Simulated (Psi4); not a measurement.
# CH2F2 (difluoromethane) at B3LYP/aug-cc-pVDZ

What is the energy change on altering one bond length of CH2F2 (difluoromethane) at B3LYP/aug-cc-pVDZ? 

Program for the calculation: Psi4 1.11.

**What was measured.**

NIST CCCBDB quotes, for the gas: dipole moment 1.97 D.

The results are compared with them further down.

## (1) Starting point

The species is CH2F2 (5 atoms), meant as a singlet with charge 0. SMILES: `FCF`. Geometry: relaxed at PBE0-D4/def2-TZVP.

Bond lengths: F1–C2 1.351 Å, C2–F3 1.351 Å, C2–H4 1.093 Å, C2–H5 1.094 Å. Angles: F1–C2–F3 108.6°, F1–C2–H4 108.8°, F1–C2–H5 108.8°, F3–C2–H4 108.8°, F3–C2–H5 108.8°, H4–C2–H5 113.0°.

## (2) Energy and forces at B3LYP/aug-cc-pVDZ

input.json

```json
{
  "schema_name": "qcschema_input",
  "schema_version": 1,
  "molecule": {
    "schema_name": "qcschema_molecule",
    "schema_version": 2,
    "symbols": ["F", "C", "F", "H", "H"],
    "geometry": [-2.02824305, 0.36131564, 1.31959575, 0.01908623, -0.03193637, -0.15552446, 2.06074634, -0.33863892, 1.34775267, -0.26966392, -1.7629255, -1.24627438, 0.31237173, 1.63310132, -1.34378425],
    "molecular_charge": 0,
    "molecular_multiplicity": 1,
    "fix_symmetry": "c1"
  },
  "driver": "gradient",
  "model": {
    "method": "b3lyp",
    "basis": "aug-cc-pVDZ"
  },
  "keywords": {
    "reference": "rks",
    "puream": true,
    "e_convergence": 1e-09,
    "d_convergence": 1e-08,
    "scf_type": "pk",
    "dft_radial_points": 99,
    "dft_spherical_points": 590,
    "scf_properties": ["LOWDIN_CHARGES", "MAYER_INDICES", "WIBERG_LOWDIN_INDICES"]
  }
}
```

Launch:

```bash
$ psi4 --qcschema input.json -n 1 --memory 1600MB
```

stdout:

```text
[...]
  Running in c1 symmetry.
[...]
  Nuclear repulsion =   77.468210557766199
[...]
  Multiplicity = 1
[...]
  Nalpha       = 13
  Nbeta        = 13
[...]
    Number of basis functions: 87
[...]
   @RKS iter   1:  -238.95113080049043   -3.09008e-01   4.62858e-03 DIIS/ADIIS
[...]
   @RKS iter  10:  -239.01824641798689   -1.27898e-12   7.61642e-09 DIIS
[...]
    Orbital Energies [Eh]
    ---------------------
    Doubly Occupied:
       1A    -24.728941     2A    -24.728933     3A    -10.355079
       4A     -1.274097     5A     -1.216674     6A     -0.720989
       7A     -0.562938     8A     -0.560905     9A     -0.560067
      10A     -0.439004    11A     -0.428079    12A     -0.418100
      13A     -0.357201
[...]
  @RKS Final Energy:  -239.01824641798689
   => Energetics <=
    Nuclear Repulsion Energy =             77.4682105577661986
    One-Electron Energy =                -484.5670766990509719
    Two-Electron Energy =                 189.9690272349482711
    DFT Exchange-Correlation Energy =     -21.8884075116503993
    Empirical Dispersion Energy =           0.0000000000000000
    VV10 Nonlocal Energy =                  0.0000000000000000
    Total Energy =                       -239.0182464179868873
[...]
 Multipole Moments:
 ------------------------------------------------------------------------------------
     Multipole            Electronic (a.u.)      Nuclear  (a.u.)        Total (a.u.)
 ------------------------------------------------------------------------------------
 L = 1.  Multiply by 2.5417464519 to convert [e a0] to [Debye]
 Dipole X            :         -0.0036458            0.0050676            0.0014218
 Dipole Y            :          0.0537926           -0.0757344           -0.0219418
 Dipole Z            :          1.8565454           -2.6109082           -0.7543628
 Magnitude           :                                                    0.7546832
[...]
  -Total Gradient:
     Atom            X                  Y                   Z
    ------   -----------------  -----------------  -----------------
       1        0.013258763218    -0.002543883101    -0.009571776811
       2       -0.000050641144     0.000366445705     0.015013533600
       3       -0.013218934444     0.001990025357    -0.009757658980
       4        0.000625310225     0.003716748893     0.002069310412
       5       -0.000614486106    -0.003529469953     0.002241549750
[...]
```

The result, in JSON:

```text
{
 "driver": "gradient",
 "model": {
  "method": "b3lyp",
  "basis": "aug-cc-pVDZ"
 },
 "success": true,
 "return_result": [0.013258763218266273, -0.00254388310075767, -0.009571776811464483, -5.0641144239995306e-05, 0.00036644570538418506, 0.015013533599594633, -0.013218934444495706, 0.0019900253568091164, -0.009757658980124678, 0.0006253102250759514, 0.003716748893409852, 0.002069310411921918, -0.000614486105862868, -0.003529469953205175, 0.0022415497503995574],
 "properties": {
  "calcinfo_nbasis": 87,
  "calcinfo_nmo": 87,
  "calcinfo_nalpha": 13,
  "calcinfo_nbeta": 13,
  "calcinfo_natom": 5,
  "nuclear_repulsion_energy": 77.4682105577662,
  "return_energy": -239.0182464179869,
  "return_gradient": [0.013258763218266273, -0.00254388310075767, -0.009571776811464483, -5.0641144239995306e-05, 0.00036644570538418506, 0.015013533599594633, -0.013218934444495706, 0.0019900253568091164, -0.009757658980124678, 0.0006253102250759514, 0.003716748893409852, 0.002069310411921918, -0.000614486105862868, -0.003529469953205175, 0.0022415497503995574],
  "scf_one_electron_energy": -484.567076699051,
  "scf_two_electron_energy": 189.96902723494827,
  "scf_xc_energy": -21.8884075116504,
  "scf_dipole_moment": [0.0014217942494651192, -0.021941752401216985, -0.7543628180160942],
  "scf_total_energy": -239.0182464179869,
  "scf_total_gradient": [0.013258763218266273, -0.00254388310075767, -0.009571776811464483, -5.0641144239995306e-05, 0.00036644570538418506, 0.015013533599594633, -0.013218934444495706, 0.0019900253568091164, -0.009757658980124678, 0.0006253102250759514, 0.003716748893409852, 0.002069310411921918, -0.000614486105862868, -0.003529469953205175, 0.0022415497503995574],
  "scf_iterations": 10
 }
}
```

Wall time 22 s (1 thread of AMD EPYC 7R43 (Zen 3), shared host); peak memory 1.1 GiB.

## (3) The distorted shape, same level

calc.inp

```
memory 1600 mb

molecule molecule1 {
  0 1
  F
  C 1 r2
  F 2 r3 1 a3
  H 2 r4 1 a4 3 d4
  H 2 r5 4 a5 3 d5

  r2 = 1.351443
  r3 = 1.351453
  a3 = 108.62521
  r4 = 1.093418
  a4 = 108.77661
  d4 = 118.2484
  r5 = 2.4058
  a5 = 113.03468
  d5 = 120.9194
  symmetry c1
}

set basis aug-cc-pVDZ
set puream true
set e_convergence 1e-09
set d_convergence 1e-08
set scf_type pk
set dft_radial_points 99
set dft_spherical_points 590

E, wfn = gradient("b3lyp", return_wfn=True)
```

Launch:

```bash
$ psi4 -n 1 calc.inp calc.out
```

calc.out:

```text
[...]
  Running in c1 symmetry.
[...]
  Nuclear repulsion =   74.049095694763878
[...]
  Multiplicity = 1
[...]
  Nalpha       = 13
  Nbeta        = 13
[...]
    Number of basis functions: 87
[...]
   @RKS iter   1:  -238.69755962220859   -2.72424e-01   5.56243e-03 DIIS/ADIIS
[...]
   @RKS iter  12:  -238.84991766025740   -1.22213e-12   1.27819e-09 DIIS
[...]
    Orbital Energies [Eh]
    ---------------------
    Doubly Occupied:
       1A    -24.771229     2A    -24.771220     3A    -10.415510
       4A     -1.307266     5A     -1.250844     6A     -0.726867
       7A     -0.592661     8A     -0.590878     9A     -0.535691
      10A     -0.469954    11A     -0.450555    12A     -0.441846
      13A     -0.276286
[...]
  @RKS Final Energy:  -238.84991766025740
   => Energetics <=
    Nuclear Repulsion Energy =             74.0490956947638779
    One-Electron Energy =                -477.0228499142305054
    Two-Electron Energy =                 185.8224495029610353
    DFT Exchange-Correlation Energy =     -21.6986129437518187
    Empirical Dispersion Energy =           0.0000000000000000
    VV10 Nonlocal Energy =                  0.0000000000000000
    Total Energy =                       -238.8499176602574039
[...]
 Multipole Moments:
 ------------------------------------------------------------------------------------
     Multipole            Electronic (a.u.)      Nuclear  (a.u.)        Total (a.u.)
 ------------------------------------------------------------------------------------
 L = 1.  Multiply by 2.5417464519 to convert [e a0] to [Debye]
 Dipole X            :          1.5726805           -1.0264981            0.5461825
 Dipole Y            :         -2.4688894            2.6727700            0.2038806
 Dipole Z            :         -1.7734160            1.9198236            0.1464076
 Magnitude           :                                                    0.6010971
[...]
  -Total Gradient:
     Atom            X                  Y                   Z
    ------   -----------------  -----------------  -----------------
       1        0.010085733635    -0.003296944291    -0.014017334490
       2        0.013769656156     0.009690391107     0.006949360189
       3        0.010086218554    -0.014337260016     0.001355543678
       4        0.006202071144    -0.012759294406    -0.009160821765
       5       -0.040151708607     0.020694138655     0.014866809208
[...]
```

It took 25 s on 1 thread of AMD EPYC 7R43 (Zen 3), shared host; peak memory 1 GiB.

## (4) What came out

Level: B3LYP/aug-cc-pVDZ.

| quantity | value |
| --- | --- |
| first shape: total energy | -239.01825 Eh |
| first shape: dipole moment | 1.92 D |
| first shape: HOMO energy | -9.72 eV |
| first shape: LUMO energy | -0.24 eV |
| first shape: HOMO–LUMO gap | 9.48 eV |
| first shape: largest force on an atom | 0.851 eV/Å |
| distorted shape: total energy | -238.84992 Eh |
| distorted shape: dipole moment | 1.53 D |
| distorted shape: HOMO energy | -7.52 eV |
| distorted shape: LUMO energy | -4.00 eV |
| distorted shape: HOMO–LUMO gap | 3.52 eV |
| distorted shape: largest force on an atom | 2.445 eV/Å |
| energy change with the C2–H5 bond stretched from 1.094 to 2.406 Å | 4.580 eV |

**Reading.** One bond (distorted shape) is far stretched, which a spin-restricted single reference describes badly; a broken-symmetry solution may lie lower. With the C2–H5 bond stretched from 1.094 to 2.406 Å the energy rises by 4.58 eV (106 kcal/mol). The first shape isn't relaxed at this level, so the change isn't measured from a minimum. A restricted reference can't describe the breaking bond well at this length. The largest force (first shape) is 0.85 eV/Å: the shape isn't a stationary point for this species at this level. The measured dipole moment is 1.97 D (NIST CCCBDB); the computed value is 0.05 D (2.6 %) too low.
